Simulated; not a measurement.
# C4H2N2: geometry optimisation from a Python script

What geometry does C4H2N2 take? Aim: a geometry optimisation, for C4H2N2, run from a script. SMILES: C=C(C#N)C#N.

Computed with the Python package of the program. Level of theory: CAM-B3LYP/cc-pVDZ.

## 1. Starting point

Bond lengths: C1–C2 1.345 Å, C2–C3 1.423 Å, C3–N4 1.160 Å, C2–C5 1.423 Å, C5–N6 1.160 Å, C1–H7 1.087 Å, C1–H8 1.087 Å. Angles: C1–C2–C3 120.3°, C1–C2–C5 120.3°, C3–C2–C5 119.3°, C2–C1–H7 121.6°, C2–C1–H8 121.6°, H7–C1–H8 116.8°, C2–C3–N4 178.9°, C2–C5–N6 178.9°.

No structure file is read: the coordinates are typed or built in the script.

## 2. The code

Input file run_opt.py:

```python
"""Geometry optimisation of C4H2N2."""

import logging
import sys

import dft as az
import numpy as np

logging.basicConfig(stream=sys.stdout, format="[%(levelname)s] %(message)s")
logger = logging.getLogger("dft_job")
logger.setLevel(logging.INFO)

GEOMETRY = """
C    -0.12590   -1.13000    0.38090
C     0.01530    0.13720   -0.04620
C     1.30850    0.72370   -0.14140
N     2.37150    1.18360   -0.21200
C    -1.12700    0.90520   -0.40760
N    -2.07090    1.51480   -0.69760
H     0.73210   -1.73570    0.66230
H    -1.10350   -1.59880    0.46160
"""

geometry = az.Crystal.molecule()
for line in GEOMETRY.strip().splitlines():
    symbol, *xyz = line.split()
    geometry = geometry.atom(symbol, [float(v) for v in xyz])

model = (
    geometry.calculation()
    .basis(gaussian="cc-pVDZ")
    .functional("CAM-B3LYP")
)
symbols = [site.symbol for site in geometry.cartesian_sites]
start = np.array([site.position_ang for site in geometry.cartesian_sites], dtype=float)
def progress(event):
    if event["event"] == "relax_step":
        row = event["data"]
        logger.info(f"step {row['step']:3d}  E = {row['lagrangian_ev']:.6f} eV  largest force component {row['allowed_force_max_ev_ang']:.4f} eV/A")


summary = model.relax(force_tolerance=0.02).session().plan().execute(on_event=progress).report
end = np.array(summary["positions_ang"])

logger.info("reference energy %16.6f eV" % summary["reference_energy_ev"])
logger.info("total energy     %16.6f eV" % summary["free_energy_ev"])
print("occupied orbitals outside the frozen core (up, down):", summary["n_occupied"], " frozen:", summary["n_frozen"], " virtual:", summary["n_virtual"])

logger.info("final positions (A) and the move of each atom")
for symbol, xyz, old in zip(symbols, end, start):
    logger.info(f"{symbol:2s} {xyz[0]:10.5f} {xyz[1]:10.5f} {xyz[2]:10.5f}   {np.linalg.norm(xyz - old):7.4f}")

charges = summary["charge_distribution"]
print("dipole moment", round(4.803205 * float(np.linalg.norm(charges["dipole_moment_e_ang"])), 3), "D")
print("Mulliken:", [(s, round(q, 3)) for s, q in zip(symbols, charges["mulliken_charges_e"])])
with open("c4h2n2_opt.xyz", "w") as handle:
    handle.write(f"{len(symbols)}\nrelaxed C4H2N2\n")
    handle.writelines(f"{s:2s} {x:11.6f} {y:11.6f} {z:11.6f}\n" for s, (x, y, z) in zip(symbols, end))
```

## 3. The input behind the calls

The package turns the script's settings into the engine's input:

```yaml
crystal:
  periodic: [false, false, false]
  atoms:
    - { symbol: C, position_ang: [-0.1259, -1.13, 0.3809] }
    - { symbol: C, position_ang: [0.0153, 0.1372, -0.0462] }
    - { symbol: C, position_ang: [1.3085, 0.7237, -0.1414] }
    - { symbol: "N", position_ang: [2.3715, 1.1836, -0.212] }
    - { symbol: C, position_ang: [-1.127, 0.9052, -0.4076] }
    - { symbol: "N", position_ang: [-2.0709, 1.5148, -0.6976] }
    - { symbol: H, position_ang: [0.7321, -1.7357, 0.6623] }
    - { symbol: H, position_ang: [-1.1035, -1.5988, 0.4616] }
basis:
  gaussian:
    orbitals: cc-pVDZ
hamiltonian:
  xc: cam_b3lyp
relax:
  f_tol: 0.02
```

## 4. Running it

Started as:

```
$ python run_opt.py
```

Q: Predict the main results. Wanted: total energy; dipole moment; moves of the relaxation; energy gained; last largest force component.

As calculated:

```
                    quantity          value
                total energy  -7154.9919 eV
               dipole moment         4.14 D
     moves of the relaxation              5
               energy gained       0.023 eV
last largest force component    0.0141 eV/Å
```

In words: The relaxed geometry gives a rotational constant B of 2881.9 MHz for the commonest isotopes; measured is 2882.03 MHz (“The rich interstellar reservoir of dinitriles: Detection of malononitrile and maleonitrile in TMC-1”, 2024, arxiv:2408.02843), a miss of -0.0 %. Ground-state constants hold zero-point motion. After 5 moves the largest shift is 0.044 Å. The end point is the stationary point reached from this start; no frequency run checks that it is a minimum, and the basis set is modest.

**Sources of the measured values.**

From “The rich interstellar reservoir of dinitriles: Detection of malononitrile and maleonitrile in TMC-1”, 2024, arxiv:2408.02843, for the gas of C4H2N2: rotational constant 2882.03 ± 0.000304 MHz.

Two timed runs behind this (inputs of 8 atoms) needed 14 s of wall time each, on one thread of AMD EPYC 9R45 (Zen 5). The hosts were shared, so the times are rough. The program was a development build.
